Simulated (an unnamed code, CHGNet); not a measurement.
Lattice parameter c of 1T (CdI2-type) SnSe2: levels of theory against measurement

Reference value: 6.14 Å (measured, temperature not stated, not corrected to a static lattice; as tabulated in Gonzalez and Oleynik (2016), arXiv:1609.04381).

What do CHGNet 0.3.0, PBE, rVV10, r²SCAN, HSE06 give, and how far is each from the reference?


```csv
level (code),value (Å),difference (%)
CHGNet 0.3.0 (CHGNet),7.132,+16.2
PBE (unnamed code),6.964,+13.4
rVV10 (unnamed code),6.041,-1.61
r²SCAN (unnamed code),6.528,+6.32
HSE06 (unnamed code),6.898,+12.3
```

The reference's temperature isn't stated, so close values are not ranked against it. Off by more than 1.75 % (a bound picked here): CHGNet 0.3.0 (+16.2 %), PBE (+13.4 %), r²SCAN (+6.32 %), HSE06 (+12.3 %). All the relaxed cells keep the 1T structure (P-3m1), so another phase is not behind the large misses. PBE, r²SCAN and HSE06 lack the long-range dispersion that holds the layers together, and so put them too far apart.

The reference has no zero-point or thermal correction, while the calculations are for a static lattice, so the differences are not the levels' errors alone. A static lattice is as a rule a little smaller than the measured one.  PBE, r²SCAN, HSE06: the cell comes from a level without a dispersion term, which matters for the spacing of layers, chains or molecules. Cutoffs and k meshes differ between the levels. The unnamed code's density-functional and Hartree–Fock values are scalar-relativistic unless marked +SOC, with PAW data made under PBE.

Machine-learned potentials (CHGNet 0.3.0) are trained on DFT data, which may include these solids.

Differences are worked out from the printed values.

The unnamed code is a first-principles code.
